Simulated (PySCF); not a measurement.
# SiH₃Cl: a look at the electrons

For SiH₃Cl, the scripts below analyse its density (charges, bond critical points, surface potential), compute its lowest excited states, see where an electron leaves and enters, localise its valence orbitals and pull one bond apart with RHF, UHF and CASSCF.

Program: PySCF 2.14.0. Level of theory: levels as typed in each script, gas phase, geometry from GFN2-xTB. These are calculated values, not measurements.

**What was measured.**

NIST CCCBDB Release 22 (SRD 101), experimental dipoles reports, for the gas of ClH3Si: dipole moment 1.31 D.

How close the calculation comes is told below.

### Step 1. The system as given

SMILES `Cl[SiH3]`, 5 atoms, charge 0, spin multiplicity 1.

Bond lengths: Cl1–Si2 2.010 Å, Si2–H3 1.459 Å, Si2–H4 1.458 Å, Si2–H5 1.459 Å. Angles: Cl1–Si2–H3 108.1°, Cl1–Si2–H4 108.2°, Cl1–Si2–H5 108.1°, H3–Si2–H4 110.7°, H3–Si2–H5 110.8°, H4–Si2–H5 110.7°.

Coordinates:

```
Cl   -1.0452    0.0000    0.0000
Si    0.9650    0.0000    0.0001
H     1.4193   -1.2584   -0.5812
H     1.4206    0.1260    1.3789
H     1.4192    1.1326   -0.7992
```

### Step 2. Density, bond paths and surface potential (r2SCAN/def2-svpd)

input.py reads:

```python
import numpy as np
from pyscf import gto, scf, dft
from pyscf.scf import atom_ks, atom_hf
from scipy.linalg import block_diag

def solve(mol, dm0=None, hcore=None):
    mf = (dft.UKS if mol.spin else dft.RKS)(mol, xc='r2scan')
    mf.grids.level = 3
    mf = mf.density_fit(auxbasis='def2-universal-jkfit')
    mf.conv_tol, mf.max_cycle = 1e-8, 80
    if hcore is not None:
        mf.get_hcore = lambda *args: hcore
    mf.kernel(dm0)
    if not mf.converged:
        mf = mf.newton().run(mf.mo_coeff, mf.mo_occ, max_cycle=30)
    assert mf.converged, 'SCF not converged'
    return mf

mol = gto.M(atom='''
Cl    -1.04521     0.00001     0.00004
Si     0.96496    -0.00002     0.00005
H      1.41926    -1.25841    -0.58116
H      1.42063     0.12602     1.37895
H      1.41921     1.13260    -0.79915
''', basis='def2-svpd', charge=0, spin=0, verbose=4)
mf = solve(mol)
mf.analyze()
# spherically averaged free atoms, for the promolecule
atm = atom_ks.get_atm_nrks(mol, xc='r2scan')
pro = block_diag(*[(atm[a[0]][2] * atm[a[0]][3]) @ atm[a[0]][2].T for a in mol._atom])
np.savez('result.npz', e=mf.e_tot, c=mf.mo_coeff, occ=mf.mo_occ, eps=mf.mo_energy, pro=pro, dip=mf.dip_moment(verbose=0), s2=mf.spin_square()[0])
```

Launch:

```console
$ OMP_NUM_THREADS=1 python input.py
```

Output:

```text
[ENV] PYSCF_TMPDIR <dir>
[ENV] PYSCF_MAX_MEMORY 1650
[INPUT] verbose = 4
[INPUT] num. atoms = 5
[INPUT] num. electrons = 34
[INPUT] charge = 0
[INPUT] spin (= nelec alpha-beta = 2S) = 0
[INPUT] symmetry False subgroup None
[INPUT] Mole.unit = angstrom
[INPUT] Symbol           X                Y                Z      unit          X                Y                Z       unit  Magmom
[INPUT]  1 Cl    -1.045210000000   0.000010000000   0.000040000000 AA   -1.975160642657   0.000018897261   0.000075589045 Bohr   0.0
[INPUT]  2 Si     0.964960000000  -0.000020000000   0.000050000000 AA    1.823510121160  -0.000037794522   0.000094486306 Bohr   0.0
[INPUT]  3 H      1.419260000000  -1.258410000000  -0.581160000000 AA    2.682012699550  -2.378050252414  -1.098233234552 Bohr   0.0
[INPUT]  4 H      1.420630000000   0.126020000000   1.378950000000 AA    2.684601624341   0.238143286218   2.605837839469 Bohr   0.0
[INPUT]  5 H      1.419210000000   1.132600000000  -0.799150000000 AA    2.681918213244   2.140303808682  -1.510174632446 Bohr   0.0

nuclear repulsion = 88.0990942582178
number of shells = 33
number of NR pGTOs = 117
number of NR cGTOs = 75
basis = def2-svpd
ecp = {}

******** <class 'pyscf.df.df_jk.DFRKS'> ********
method = DFRKS
initial guess = minao
damping factor = 0
level_shift factor = 0
DIIS = <class 'pyscf.scf.diis.CDIIS'>
diis_start_cycle = 1
diis_space = 8
diis_damp = 0
SCF conv_tol = 1e-08
SCF conv_tol_grad = None
SCF max_cycles = 80
direct_scf = False
XC library pyscf.dft.libxc version 7.0.0
    S. Lehtola, C. Steigemann, M. J.T. Oliveira, and M. A.L. Marques.,  SoftwareX 7, 1–5 (2018)
XC functionals = r2scan
    J. W. Furness, A. D. Kaplan, J. Ning, J. P. Perdew, and J. Sun.,  J. Phys. Chem. Lett. 11, 8208-8215 (2020)
    J. W. Furness, A. D. Kaplan, J. Ning, J. P. Perdew, and J. Sun.,  J. Phys. Chem. Lett. 11, 9248-9248 (2020)
    J. W. Furness, A. D. Kaplan, J. Ning, J. P. Perdew, and J. Sun.,  J. Phys. Chem. Lett. 11, 8208-8215 (2020)
    J. W. Furness, A. D. Kaplan, J. Ning, J. P. Perdew, and J. Sun.,  J. Phys. Chem. Lett. 11, 9248-9248 (2020)
radial grids:
    Treutler-Ahlrichs [JCP 102, 346 (1995); DOI:10.1063/1.469408] (M4) radial grids

becke partition: Becke, JCP 88, 2547 (1988); DOI:10.1063/1.454033
pruning grids: <function nwchem_prune at 0x74c057193600>
grids dens level: 3
symmetrized grids: False
atomic radii adjust function: <function treutler_atomic_radii_adjust at 0x74c057193ba0>
small_rho_cutoff = 0
Set gradient conv threshold to 0.0001
Initial guess from minao.
tot grids = 67488
init E= -751.202570286005
  HOMO = -0.342680707218548  LUMO = -0.0454304343661689  gap/eV = 8.08859
cycle= 1 E= -751.23240805075  delta_E= -0.0298  |g|= 0.177  |ddm|= 2.34
  HOMO = -0.273410502088368  LUMO = -0.0151588818883508  gap/eV = 7.02738
cycle= 2 E= -751.231278410789  delta_E= 0.00113  |g|= 0.183  |ddm|= 0.614
  HOMO = -0.296206351000663  LUMO = -0.0137350280224631  gap/eV = 7.68644
cycle= 3 E= -751.240514929772  delta_E= -0.00924  |g|= 0.0279  |ddm|= 0.279
  HOMO = -0.297095467514928  LUMO = -0.016713311324509  gap/eV = 7.62959
cycle= 4 E= -751.240780832901  delta_E= -0.000266  |g|= 0.00616  |ddm|= 0.0427
  HOMO = -0.296954514069039  LUMO = -0.0163578727199289  gap/eV = 7.63542
cycle= 5 E= -751.240792434715  delta_E= -1.16e-05  |g|= 0.00111  |ddm|= 0.00907
  HOMO = -0.297131180526241  LUMO = -0.0163887404922538  gap/eV = 7.63939
cycle= 6 E= -751.240792831719  delta_E= -3.97e-07  |g|= 0.000275  |ddm|= 0.00228
  HOMO = -0.297065578023989  LUMO = -0.0163411372559863  gap/eV = 7.63890
cycle= 7 E= -751.240792860844  delta_E= -2.91e-08  |g|= 4.04e-05  |ddm|= 0.000658
  HOMO = -0.297069368119823  LUMO = -0.0163485147154847  gap/eV = 7.63880
cycle= 8 E= -751.240792861438  delta_E= -5.94e-10  |g|= 4.43e-06  |ddm|= 6.9e-05
  HOMO = -0.297069382156571  LUMO = -0.0163480662722613  gap/eV = 7.63882
Extra cycle  E= -751.24079286144  delta_E= -2.05e-12  |g|= 2.6e-06  |ddm|= 1.17e-05
converged SCF energy = -751.24079286144
**** SCF Summaries ****
Total Energy =                        -751.240792861439900
Nuclear Repulsion Energy =              88.099094258217832
One-electron Energy =                -1213.096180745027823
Two-electron Energy =                  373.756293625370063
Two-electron Coulomb Energy =          423.999228716258699
DFT Exchange-Correlation Energy =      -50.242935090888622
HOMO-LUMO gap [eV] =                     7.638816090570296
**** MO energy ****
MO #1   energy= -101.179686598069  occ= 2
MO #2   energy= -65.8579724432059  occ= 2
MO #3   energy= -9.37994313354162  occ= 2
MO #4   energy= -7.1281741614768   occ= 2
MO #5   energy= -7.12183036450305  occ= 2
MO #6   energy= -7.12182888712221  occ= 2
MO #7   energy= -5.24688012929235  occ= 2
MO #8   energy= -3.59442917658476  occ= 2
MO #9   energy= -3.58990183747124  occ= 2
MO #10  energy= -3.58989953442699  occ= 2
MO #11  energy= -0.803629248354764 occ= 2
MO #12  energy= -0.520922364179552 occ= 2
MO #13  energy= -0.37899558940454  occ= 2
MO #14  energy= -0.365409125846207 occ= 2
MO #15  energy= -0.365374912585464 occ= 2
MO #16  energy= -0.297119981657998 occ= 2
MO #17  energy= -0.297069382156571 occ= 2
MO #18  energy= -0.0163480662722613 occ= 0
MO #19  energy= 0.0240586458455927 occ= 0
MO #20  energy= 0.0297023165111213 occ= 0
MO #21  energy= 0.0297512946133732 occ= 0
MO #22  energy= 0.0844342854098508 occ= 0
MO #23  energy= 0.0942894446835691 occ= 0
MO #24  energy= 0.0943036595710945 occ= 0
MO #25  energy= 0.122297156354429  occ= 0
MO #26  energy= 0.122333950207169  occ= 0
MO #27  energy= 0.132247503589514  occ= 0
MO #28  energy= 0.147815785682112  occ= 0
MO #29  energy= 0.201864423574353  occ= 0
MO #30  energy= 0.201898975934561  occ= 0
MO #31  energy= 0.217654004611754  occ= 0
MO #32  energy= 0.217712906427049  occ= 0
MO #33  energy= 0.245882207096638  occ= 0
MO #34  energy= 0.288917722996018  occ= 0
MO #35  energy= 0.289030611771948  occ= 0
MO #36  energy= 0.296522049195777  occ= 0
MO #37  energy= 0.307817837533107  occ= 0
MO #38  energy= 0.310439107147559  occ= 0
MO #39  energy= 0.31051738703546   occ= 0
MO #40  energy= 0.337380832751216  occ= 0
MO #41  energy= 0.388723144402571  occ= 0
MO #42  energy= 0.388776387858438  occ= 0
MO #43  energy= 0.408048214574428  occ= 0
MO #44  energy= 0.445224776769526  occ= 0
MO #45  energy= 0.445253303663108  occ= 0
MO #46  energy= 0.479184398886932  occ= 0
MO #47  energy= 0.641525554391064  occ= 0
MO #48  energy= 0.641566741148509  occ= 0
MO #49  energy= 0.66549248392719   occ= 0
MO #50  energy= 0.667054775373147  occ= 0
MO #51  energy= 0.66718989294783   occ= 0
MO #52  energy= 0.755551012576724  occ= 0
MO #53  energy= 0.755612178860097  occ= 0
MO #54  energy= 0.762026243989047  occ= 0
MO #55  energy= 0.876550389936658  occ= 0
MO #56  energy= 0.966374824636903  occ= 0
MO #57  energy= 0.966404454605362  occ= 0
MO #58  energy= 0.981279313324805  occ= 0
MO #59  energy= 0.981287266676036  occ= 0
MO #60  energy= 1.01714564578819   occ= 0
MO #61  energy= 1.06743016871466   occ= 0
MO #62  energy= 1.06797890366818   occ= 0
MO #63  energy= 1.15523254900562   occ= 0
MO #64  energy= 1.18151429521746   occ= 0
MO #65  energy= 1.18159170864723   occ= 0
MO #66  energy= 1.50652031331133   occ= 0
...
pop of  1 Si 4pz          0.00926
pop of  1 Si 3dxy         0.00901
pop of  1 Si 3dyz         0.00452
pop of  1 Si 3dz^2        0.00573
pop of  1 Si 3dxz         0.00901
pop of  1 Si 3dx2-y2      0.00819
pop of  1 Si 4dxy         0.00080
pop of  1 Si 4dyz         0.00067
pop of  1 Si 4dz^2        0.00093
pop of  1 Si 4dxz         0.00080
pop of  1 Si 4dx2-y2      0.00145
pop of  2 H 1s            1.08885
pop of  2 H 2s            0.00525
pop of  2 H 2px           0.00091
pop of  2 H 2py           0.00305
pop of  2 H 2pz           0.00093
pop of  2 H 3px           0.00104
pop of  2 H 3py           0.00074
pop of  2 H 3pz           0.00096
pop of  3 H 1s            1.08895
pop of  3 H 2s            0.00527
pop of  3 H 2px           0.00091
pop of  3 H 2py           0.00039
pop of  3 H 2pz           0.00360
pop of  3 H 3px           0.00104
pop of  3 H 3py           0.00102
pop of  3 H 3pz           0.00068
pop of  4 H 1s            1.08887
pop of  4 H 2s            0.00525
pop of  4 H 2px           0.00091
pop of  4 H 2py           0.00253
pop of  4 H 2pz           0.00144
pop of  4 H 3px           0.00104
pop of  4 H 3py           0.00079
pop of  4 H 3pz           0.00090
 ** Mulliken atomic charges  **
charge of    0Cl =     -0.28692
charge of    1Si =      0.59222
charge of    2H =     -0.10172
charge of    3H =     -0.10185
charge of    4H =     -0.10173
Dipole moment(X, Y, Z, Debye):  1.20925, -0.00028,  0.00153
Spherically averaged atomic KS for {'Si', 'H', 'Cl'}

******** <class 'pyscf.scf.atom_ks.AtomSphAverageRKS'> ********
method = AtomSphAverageRKS
initial guess = vsap
damping factor = 0
level_shift factor = 0
diis_start_cycle = 1
diis_space = 12
SCF conv_tol = 1e-09
SCF conv_tol_grad = None
SCF max_cycles = 50
direct_scf = True
direct_scf_tol = 1e-13
XC library pyscf.dft.libxc version 7.0.0
    S. Lehtola, C. Steigemann, M. J.T. Oliveira, and M. A.L. Marques.,  SoftwareX 7, 1–5 (2018)
XC functionals = r2scan
    J. W. Furness, A. D. Kaplan, J. Ning, J. P. Perdew, and J. Sun.,  J. Phys. Chem. Lett. 11, 8208-8215 (2020)
    J. W. Furness, A. D. Kaplan, J. Ning, J. P. Perdew, and J. Sun.,  J. Phys. Chem. Lett. 11, 9248-9248 (2020)
    J. W. Furness, A. D. Kaplan, J. Ning, J. P. Perdew, and J. Sun.,  J. Phys. Chem. Lett. 11, 8208-8215 (2020)
    J. W. Furness, A. D. Kaplan, J. Ning, J. P. Perdew, and J. Sun.,  J. Phys. Chem. Lett. 11, 9248-9248 (2020)
radial grids:
    Treutler-Ahlrichs [JCP 102, 346 (1995); DOI:10.1063/1.469408] (M4) radial grids

becke partition: Becke, JCP 88, 2547 (1988); DOI:10.1063/1.454033
pruning grids: <function nwchem_prune at 0x74c057193600>
grids dens level: 3
symmetrized grids: False
atomic radii adjust function: <function treutler_atomic_radii_adjust at 0x74c057193ba0>
User specified grid scheme (100, 434)
small_rho_cutoff = 0
Set gradient conv threshold to 3.16228e-05
tot grids = 23744
init E= -371.841844336326
cycle= 1 E= -371.845203340945  delta_E= -0.00336  |g|=    0  |ddm|= 0.177
cycle= 2 E= -371.8455985098  delta_E= -0.000395  |g|=    0  |ddm|= 0.125
cycle= 3 E= -371.845960454254  delta_E= -0.000362  |g|=    0  |ddm|= 0.0601
cycle= 4 E= -371.84596982599  delta_E= -9.37e-06  |g|=    0  |ddm|= 0.0187
cycle= 5 E= -371.845978607697  delta_E= -8.78e-06  |g|=    0  |ddm|= 0.0093
cycle= 6 E= -371.845978814282  delta_E= -2.07e-07  |g|=    0  |ddm|= 0.00277
cycle= 7 E= -371.845979007782  delta_E= -1.93e-07  |g|=    0  |ddm|= 0.00138
cycle= 8 E= -371.845979012323  delta_E= -4.54e-09  |g|=    0  |ddm|= 0.00041
cycle= 9 E= -371.845979016575  delta_E= -4.25e-09  |g|=    0  |ddm|= 0.000205
cycle= 10 E= -371.845979016675  delta_E= -9.98e-11  |g|=    0  |ddm|= 6.08e-05
Extra cycle  E= -371.845979016725  delta_E= -5.01e-11  |g|=    0  |ddm|= 4.27e-05
Atomic HF for atom  Cl  converged. SCF energy = -371.845979016725

******** <class 'pyscf.scf.atom_ks.AtomSphAverageRKS'> ********
method = AtomSphAverageRKS
initial guess = vsap
damping factor = 0
level_shift factor = 0
diis_start_cycle = 1
diis_space = 12
SCF conv_tol = 1e-09
SCF conv_tol_grad = None
SCF max_cycles = 50
direct_scf = True
direct_scf_tol = 1e-13
XC library pyscf.dft.libxc version 7.0.0
    S. Lehtola, C. Steigemann, M. J.T. Oliveira, and M. A.L. Marques.,  SoftwareX 7, 1–5 (2018)
XC functionals = r2scan
    J. W. Furness, A. D. Kaplan, J. Ning, J. P. Perdew, and J. Sun.,  J. Phys. Chem. Lett. 11, 8208-8215 (2020)
    J. W. Furness, A. D. Kaplan, J. Ning, J. P. Perdew, and J. Sun.,  J. Phys. Chem. Lett. 11, 9248-9248 (2020)
    J. W. Furness, A. D. Kaplan, J. Ning, J. P. Perdew, and J. Sun.,  J. Phys. Chem. Lett. 11, 8208-8215 (2020)
    J. W. Furness, A. D. Kaplan, J. Ning, J. P. Perdew, and J. Sun.,  J. Phys. Chem. Lett. 11, 9248-9248 (2020)
radial grids:
    Treutler-Ahlrichs [JCP 102, 346 (1995); DOI:10.1063/1.469408] (M4) radial grids

becke partition: Becke, JCP 88, 2547 (1988); DOI:10.1063/1.454033
pruning grids: <function nwchem_prune at 0x74c057193600>
grids dens level: 3
symmetrized grids: False
atomic radii adjust function: <function treutler_atomic_radii_adjust at 0x74c057193ba0>
User specified grid scheme (100, 434)
small_rho_cutoff = 0
Set gradient conv threshold to 3.16228e-05
tot grids = 24008
init E= -201.096046961832
cycle= 1 E= -201.098828978334  delta_E= -0.00278  |g|=    0  |ddm|= 0.599
cycle= 2 E= -201.098869143608  delta_E= -4.02e-05  |g|=    0  |ddm|= 0.0616
cycle= 3 E= -201.098873633505  delta_E= -4.49e-06  |g|=    0  |ddm|= 0.0159
cycle= 4 E= -201.098874235287  delta_E= -6.02e-07  |g|=    0  |ddm|= 0.00607
cycle= 5 E= -201.098874316837  delta_E= -8.15e-08  |g|=    0  |ddm|= 0.00223
cycle= 6 E= -201.098874327903  delta_E= -1.11e-08  |g|=    0  |ddm|= 0.000821
cycle= 7 E= -201.098874329405  delta_E= -1.5e-09  |g|=    0  |ddm|= 0.000302
cycle= 8 E= -201.098874329565  delta_E= -1.6e-10  |g|=    0  |ddm|= 0.000128
Extra cycle  E= -201.098874329631  delta_E= -6.56e-11  |g|=    0  |ddm|= 6.31e-05
Atomic HF for atom  Si  converged. SCF energy = -201.098874329631

******** <class 'pyscf.scf.atom_ks.AtomSphAverageRKS'> ********
method = AtomSphAverageRKS
initial guess = vsap
damping factor = 0
level_shift factor = 0
diis_start_cycle = 1
diis_space = 12
SCF conv_tol = 1e-09
SCF conv_tol_grad = None
SCF max_cycles = 50
direct_scf = True
direct_scf_tol = 1e-13
XC library pyscf.dft.libxc version 7.0.0
    S. Lehtola, C. Steigemann, M. J.T. Oliveira, and M. A.L. Marques.,  SoftwareX 7, 1–5 (2018)
XC functionals = r2scan
    J. W. Furness, A. D. Kaplan, J. Ning, J. P. Perdew, and J. Sun.,  J. Phys. Chem. Lett. 11, 8208-8215 (2020)
    J. W. Furness, A. D. Kaplan, J. Ning, J. P. Perdew, and J. Sun.,  J. Phys. Chem. Lett. 11, 9248-9248 (2020)
    J. W. Furness, A. D. Kaplan, J. Ning, J. P. Perdew, and J. Sun.,  J. Phys. Chem. Lett. 11, 8208-8215 (2020)
    J. W. Furness, A. D. Kaplan, J. Ning, J. P. Perdew, and J. Sun.,  J. Phys. Chem. Lett. 11, 9248-9248 (2020)
radial grids:
    Treutler-Ahlrichs [JCP 102, 346 (1995); DOI:10.1063/1.469408] (M4) radial grids

becke partition: Becke, JCP 88, 2547 (1988); DOI:10.1063/1.454033
pruning grids: <function nwchem_prune at 0x74c057193600>
grids dens level: 3
symmetrized grids: False
atomic radii adjust function: <function treutler_atomic_radii_adjust at 0x74c057193ba0>
User specified grid scheme (100, 434)
small_rho_cutoff = 0
Set gradient conv threshold to 3.16228e-05
tot grids = 26240
init E= 87.6570298008695
cycle= 1 E= 87.6477247244188  delta_E= -0.00931  |g|=    0  |ddm|= 0.232
cycle= 2 E= 87.6477108238578  delta_E= -1.39e-05  |g|=    0  |ddm|= 0.00887
cycle= 3 E= 87.6477107952923  delta_E= -2.86e-08  |g|=    0  |ddm|= 0.000402
cycle= 4 E= 87.6477107952336  delta_E= -5.87e-11  |g|=    0  |ddm|= 1.82e-05
Extra cycle  E= 87.6477107952335  delta_E= -1.28e-13  |g|=    0  |ddm|= 8.26e-07
Atomic HF for atom  H  converged. SCF energy = 87.6477107952335
```

Run time: 7.7 s. Hardware: 1 thread of Intel Xeon Platinum 8488C (Sapphire Rapids), shared host; peak memory 0.35 GiB.

The free atoms at the end serve only for the promolecule density; their printed energies are not used.

### Step 3. What the saved matrices give

Deformation density: the molecule less spherical free atoms.

Si2–H4, Si2–H3 and Si2–H5: +0.19 e/Å³ at the bond critical point (bond length 1.46 Å). Cl1–Si2: +0.02 e/Å³ at the bond critical point (bond length 2.01 Å). In all, 1.1 electrons are displaced relative to the promolecule. A small or negative value marks a very polar bond or one between electron-rich atoms, whose free-atom densities already overlap strongly.

The highest Hirshfeld charge is on Si2 (+0.34 e), the lowest on Cl1 (−0.12 e).

Topology of the density (QTAIM).

5 nuclei, 4 bond, 0 ring and 0 cage critical points: 5 − 4 + 0 − 0 = 1, as the Poincaré–Hopf relation requires.

| bond | length (Å) | ρ (a.u.) | ∇²ρ (a.u.) | ε | H (a.u.) |
| --- | --- | --- | --- | --- | --- |
| Si2–H4 (×3) | 1.458 | 0.120 | +0.33 | 0.02 | −0.065 |
| Cl1–Si2 | 2.010 | 0.096 | +0.36 | 0.00 | −0.038 |


On the 0.001 a.u. surface of the density.

The lowest local ionisation energy is 9.4 eV, 2.1 Å from Cl1, and at symmetry-equivalent points. Further minima include 9.5 eV, 1.4 Å from H5, and at symmetry-equivalent points. For comparison, the highest occupied orbital lies at −8.1 eV.

About 82 Å³; the dipole moment is 1.2 D.

(Continued in part 2 of 4.)
